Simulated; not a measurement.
**MgBH (singlet): correlated methods under varied settings at scale of all distances = 1.128**

Aim: run MgBH (singlet) at one geometry under a spread of methods and options, and see what each costs and gives.

Method: the settings change from run to run; program: unnamed code, Gaussian basis.

19 further runs of the same task are left out: 4 for a known fault of the program, 12 that didn't finish, 3 set aside as unsound or not needed. Runs told in other sessions of the task aren't counted.

### 1 What is computed

The geometry derives from a PBE0/def2-TZVP stationary point (not a proven minimum). All distances are scaled together.

3 atoms, charge 0, spin multiplicity 1.

Atoms are counted from 1 here; the program's logs count them from 0.

Bond lengths: B1–Mg2 2.702 Å, B1–H3 1.389 Å. Angles: Mg2–B1–H3 107.0°.

### 2 CCSD on RHF/aug-cc-pVDZ

in.yaml

```yaml
crystal:
  periodic: [false, false, false]
  atoms:
    - {symbol: B, position_ang: [0.000000, -0.214169, 1.794476]}
    - {symbol: Mg, position_ang: [0.000000, 0.050952, -0.894747]}
    - {symbol: H, position_ang: [0.000000, 1.068508, 2.328252]}
basis:
  gaussian: {orbitals: aug-cc-pVDZ}
magnetization: {spin_polarized: false}
correlation: {method: ccsd, electrons: outside_noble_gas}
accuracy: high
output: {forces: true}
```

Launch:

```
> dft run in.yaml --threads 1 --pin off --events-out ev --progress --plain --max-ram 2393MiB
```

Log:

```text
Functional definition: HF
  name "HF"
  cite "Fock, Z. Phys. 61, 126 (1930) doi:10.1007/BF01340294"
  parent pbe
  exchange = exact_x
  correlation = 0
1128 factors; integrals over basis functions are off by at most 3.3e-9 eV
mean field evaluation 1: about -6114.6310 eV, gradient 7.2e0 eV
mean field evaluation 2: about -6114.6313 eV, gradient 7.2e0 eV
mean field evaluation 4: about -6115.1141 eV, gradient 7.5e-1 eV
mean field evaluation 8: about -6115.1231 eV, gradient 1.0e-3 eV
mean field evaluation 16: about -6115.1221 eV, gradient 1.8e-1 eV
mean field evaluation 32: about -6101.7534 eV, gradient 1.2e1 eV
mean field evaluation 64: about -6101.7534 eV, gradient 1.2e1 eV
mean field evaluation 96: about -6102.5370 eV, gradient 1.2e1 eV
mean field -6115.12313231 eV, -224.7266301331 hartree, gradient 1.5e-8 eV, S^2 0.000000; 5 other end points of the search recorded, 0 dependent functions left out; unrestricted orbitals would lower it
determinant -6115.12313231 eV, -224.7266301331 hartree, with singles and doubles -6118.82997668 eV, -224.8628541509 hartree
determinant -6110.37567482 eV, -224.5521642881 hartree, with singles and doubles -6114.86452522 eV, -224.7171264978 hartree
6 core orbitals not correlated: weight in the atoms' cores, before any rotation towards them, 1.000 or more for the frozen orbitals, at most 0.000 for the correlated occupied ones
reference -6115.12313231 eV, -224.7266301331 hartree; 3, 3 occupied and 50, 50 virtual orbitals, 1128 factors
second order -2.67645528 eV of doubles, -0.00000000 eV of singles
cycle   1  -3.66639138 eV  change   -5.6e-2 eV  update   2.5e-2
cycle   2  -3.67137560 eV  change   -5.0e-3 eV  update   8.2e-3
cycle   3  -3.67431325 eV  change   -2.9e-3 eV  update   3.6e-3
cycle   4  -3.67577005 eV  change   -1.5e-3 eV  update   1.7e-3
cycle   5  -3.67627876 eV  change   -5.1e-4 eV  update   9.3e-4
cycle   6  -3.67658429 eV  change   -3.1e-4 eV  update   3.8e-4
cycle   7  -3.67670599 eV  change   -1.2e-4 eV  update   1.3e-4
cycle   8  -3.67675984 eV  change   -5.4e-5 eV  update   4.8e-5
cycle   9  -3.67677005 eV  change   -1.0e-5 eV  update   1.8e-5
cycle  10  -3.67677375 eV  change   -3.7e-6 eV  update   7.5e-6
cycle  11  -3.67677605 eV  change   -2.3e-6 eV  update   3.7e-6
cycle  12  -3.67677644 eV  change   -4.0e-7 eV  update   1.7e-6
cycle  13  -3.67677644 eV  change  -4.5e-10 eV  update   7.6e-7
cycle  14  -3.67677630 eV  change    1.4e-7 eV  update   3.5e-7
cycle  15  -3.67677616 eV  change    1.4e-7 eV  update   2.0e-7
cycle  16  -3.67677613 eV  change    2.6e-8 eV  update   1.1e-7
cycle  17  -3.67677615 eV  change   -1.9e-8 eV  update   7.5e-8
cycle  18  -3.67677617 eV  change   -1.6e-8 eV  update   5.8e-8
cycle  19  -3.67677614 eV  change    2.9e-8 eV  update   4.9e-8
cycle  20  -3.67677628 eV  change   -1.4e-7 eV  update   2.3e-7
cycle  21  -3.67677633 eV  change   -5.0e-8 eV  update   1.1e-7
cycle  22  -3.67677629 eV  change    3.5e-8 eV  update   5.3e-8
cycle  23  -3.67677627 eV  change    2.1e-8 eV  update   3.2e-8
cycle  24  -3.67677625 eV  change    2.3e-8 eV  update   1.9e-8
cycle  25  -3.67677625 eV  change   -1.6e-9 eV  update   9.9e-9
cycle  26  -3.67677626 eV  change   -4.3e-9 eV  update   7.0e-9
cycle  27  -3.67677626 eV  change   -4.0e-9 eV  update   4.8e-9
cycle  28  -3.67677626 eV  change   -2.3e-9 eV  update   2.3e-9
cycle  29  -3.67677626 eV  change   1.3e-11 eV  update  8.4e-10
cycle  30  -3.67677626 eV  change   1.2e-10 eV  update  3.8e-10
the calculation of the forces begins
Total energy: -6118.79990857 eV, -224.8617491685 hartree
Atom 0 at     0.000000    -0.214169     1.794476 Å, force    -0.000000     1.730314     0.479014 eV/Å
Atom 1 at     0.000000     0.050952    -0.894747 Å, force     0.000000    -0.001510     0.299063 eV/Å
Atom 2 at     0.000000     1.068508     2.328252 Å, force    -0.000000    -1.728804    -0.778077 eV/Å
Dipole moment:    -0.000000     0.008440    -0.294020 e Å
```

It took 5.5 s on 1 thread of Intel Xeon at 2.60GHz, shared host.

From the report: correlation -3.6768 eV; T1 0.037; largest double amplitude 0.14.

### 3 CASSCF(2,7)/6-31G

in.yaml

```yaml
crystal:
  periodic: [false, false, false]
  atoms:
    - {symbol: B, position_ang: [0.000000, -0.214169, 1.794476]}
    - {symbol: Mg, position_ang: [0.000000, 0.050952, -0.894747]}
    - {symbol: H, position_ang: [0.000000, 1.068508, 2.328252]}
basis:
  gaussian: {orbitals: 6-31G}
correlation: {active_space: {window: {electrons: 2, orbitals: 7}, states: [{multiplicity: 1, weights: [0.5, 0.5, 1]}, {multiplicity: 3, weights: [1]}]}}
output: {forces: true}
```

The command is unchanged.

Log:

```text
Functional definition: HF
  name "HF"
  cite "Fock, Z. Phys. 61, 126 (1930) doi:10.1007/BF01340294"
  parent pbe
  exchange = exact_x
  correlation = 0
508 factors; integrals over basis functions are off by at most 1.7e-7 eV
mean field evaluation 1: about -6113.9513 eV, gradient 6.5e0 eV
mean field evaluation 2: about -6113.9539 eV, gradient 6.5e0 eV
mean field evaluation 4: about -6114.2797 eV, gradient 7.4e-1 eV
mean field evaluation 8: about -6114.2865 eV, gradient 6.6e-4 eV
mean field evaluation 16: about -6109.4671 eV, gradient 4.6e-2 eV
mean field evaluation 32: about -6109.4650 eV, gradient 3.5e-5 eV
mean field evaluation 64: about -6114.2288 eV, gradient 2.2e0 eV
mean field -6114.28646394 eV, -224.6958831374 hartree, gradient 3.1e-6 eV, S^2 0.000000; 5 other end points of the search recorded, 0 dependent functions left out
reference -6114.28646394 eV, -224.6958831374 hartree; 9, 9 occupied and 15, 15 virtual orbitals, 508 factors
state -6115.03202342 eV, -224.7232819431 hartree
state -6113.08594685 eV, -224.6517649483 hartree
state -6111.97991618 eV, -224.6111190707 hartree
state -6114.07648431 eV, -224.6881665286 hartree
the calculation of the forces begins
Total energy: -6113.37179521 eV, -224.6622696816 hartree
Atom 0 at     0.000000    -0.214169     1.794476 Å, force    -0.000000     3.137291    -0.751816 eV/Å
Atom 1 at     0.000000     0.050952    -0.894747 Å, force     0.000000    -0.522334     0.938981 eV/Å
Atom 2 at     0.000000     1.068508     2.328252 Å, force     0.000000    -2.614957    -0.187165 eV/Å
Dipole moment:    -0.000000     0.098423    -0.265223 e Å
```

Run time: 1 s. Hardware: 1 thread of Intel Xeon at 2.60GHz, shared host.

From the report: 49 determinants; active occupations (of the averaged states) 1.14, 0.60, 0.17, 0.06, 0.02, 0.01, 0.00.

### 4 CCSDT(Q)/6-31G

in.yaml

```yaml
crystal:
  periodic: [false, false, false]
  atoms:
    - {symbol: B, position_ang: [0.000000, -0.214169, 1.794476]}
    - {symbol: Mg, position_ang: [0.000000, 0.050952, -0.894747]}
    - {symbol: H, position_ang: [0.000000, 1.068508, 2.328252]}
basis:
  gaussian: {orbitals: 6-31G}
magnetization: {spin_polarized: true, initial_magnetization: 0}
hamiltonian: {xc: {name: B3LYP}}
correlation: {method: ccsdt_q, electrons: all, diis_vectors: 4}
scf: {lower_state_search: off}
```

The command is unchanged.

Log:

```text
Functional definition: B3LYP
  name "B3LYP"
  cite "Stephens, Devlin, Chabalowski & Frisch, J. Phys. Chem. 98, 11623 (1994) doi:10.1021/j100096a001"
  cite "Becke, Phys. Rev. A 38, 3098 (1988) doi:10.1103/PhysRevA.38.3098"
  cite "Lee, Yang & Parr, Phys. Rev. B 37, 785 (1988) doi:10.1103/PhysRevB.37.785"
  cite "Vosko, Wilk & Nusair, Can. J. Phys. 58, 1200 (1980) doi:10.1139/p80-159"
  parameter a0 = 0.2
  parameter ax = 0.72
  parameter ac = 0.81
  exchange = (1 - a0 - ax)*slater_x + ax*b88_x + a0*exact_x
  correlation = (1 - ac)*vwn_rpa_c + ac*lyp_c
these checks for a lower state are left out or cut short: stability, starts, cluster_reference, orbital_swaps, neighbouring_geometries, increment
508 factors; integrals over basis functions are off by at most 1.7e-7 eV
mean field evaluation 1: about -6131.4597 eV, gradient 9.2e0 eV
mean field evaluation 2: about -6131.4875 eV, gradient 9.1e0 eV
mean field evaluation 4: about -6132.7008 eV, gradient 8.7e-1 eV
mean field evaluation 8: about -6132.7149 eV, gradient 1.4e-1 eV
mean field evaluation 16: about -6132.7152 eV, gradient 2.3e-5 eV
mean field -6132.71524750 eV, -225.3731284418 hartree, gradient 2.9e-6 eV, S^2 0.000000; 0 other end points of the search recorded, 0 dependent functions left out
reference -6114.01725281 eV, -224.6859898110 hartree; 9, 9 occupied and 15, 15 virtual orbitals, 508 factors
second order -2.15684115 eV of doubles, -0.20808378 eV of singles
cycle   1  -2.74996417 eV  change   -3.9e-1 eV  update   1.1e-1
cycle   2  -3.03880736 eV  change   -2.9e-1 eV  update   6.3e-2
cycle   3  -3.26489954 eV  change   -2.3e-1 eV  update   3.4e-2
cycle   4  -3.27435365 eV  change   -9.5e-3 eV  update   1.2e-2
cycle   5  -3.28613088 eV  change   -1.2e-2 eV  update   6.1e-3
cycle   6  -3.28519441 eV  change    9.4e-4 eV  update   3.5e-3
cycle   7  -3.28569238 eV  change   -5.0e-4 eV  update   2.0e-3
cycle   8  -3.28499270 eV  change    7.0e-4 eV  update   8.1e-4
cycle   9  -3.28557708 eV  change   -5.8e-4 eV  update   3.9e-4
cycle  10  -3.28579093 eV  change   -2.1e-4 eV  update   2.3e-4
cycle  11  -3.28597633 eV  change   -1.9e-4 eV  update   1.1e-4
cycle  12  -3.28608456 eV  change   -1.1e-4 eV  update   5.8e-5
cycle  13  -3.28611124 eV  change   -2.7e-5 eV  update   3.6e-5
cycle  14  -3.28612164 eV  change   -1.0e-5 eV  update   2.4e-5
cycle  15  -3.28611655 eV  change    5.1e-6 eV  update   1.2e-5
cycle  16  -3.28612387 eV  change   -7.3e-6 eV  update   5.2e-6
cycle  17  -3.28612734 eV  change   -3.5e-6 eV  update   3.0e-6
cycle  18  -3.28613037 eV  change   -3.0e-6 eV  update   1.4e-6
cycle  19  -3.28613136 eV  change   -9.9e-7 eV  update   7.7e-7
perturbative correction -0.00538318 eV, -0.0001978283 hartree
Total energy: -6117.30876735 eV, -224.8069507394 hartree
Checks for a lower state left out: stability, starts, cluster_reference, orbital_swaps, neighbouring_geometries, increment
```

Run time: 12 s. Hardware: 1 thread of Intel Xeon at 2.60GHz, shared host; peak memory 0.38 GiB.

From the report: ⟨S²⟩ of the determinant 0.000 (pure singlet: 0.00); correlation -3.2915 eV; T1 0.011; largest double amplitude 0.23. The orbitals are Kohn-Sham ones, so correlation energy and T1 don't compare with those on Hartree-Fock orbitals.

### 5 The runs in one table

```
                                     level         correlated  functions  energy (eV)   time
                   CCSD on RHF/aug-cc-pVDZ  outside noble gas         59   -6118.7999  5.5 s
CASSCF(2,7)/6-31G (mean of several states)                            24   -6113.3718    1 s
        CCSDT(Q)/6-31G (on B3LYP orbitals)                all         24   -6117.3088   12 s
```

### 6 Outcome

| quantity | value |
| --- | --- |
| runs | 3 |
| quickest | CASSCF(2,7)/6-31G (mean of several states), 1 s |
| slowest | CCSDT(Q)/6-31G (on B3LYP orbitals), 12 s |

Total energies in different bases, with other cores or another treatment of relativity can't be set against each other. CCSDT(Q)/6-31G (on B3LYP orbitals) took 12 times as long as CASSCF(2,7)/6-31G (mean of several states); the jobs differ in more than the method.
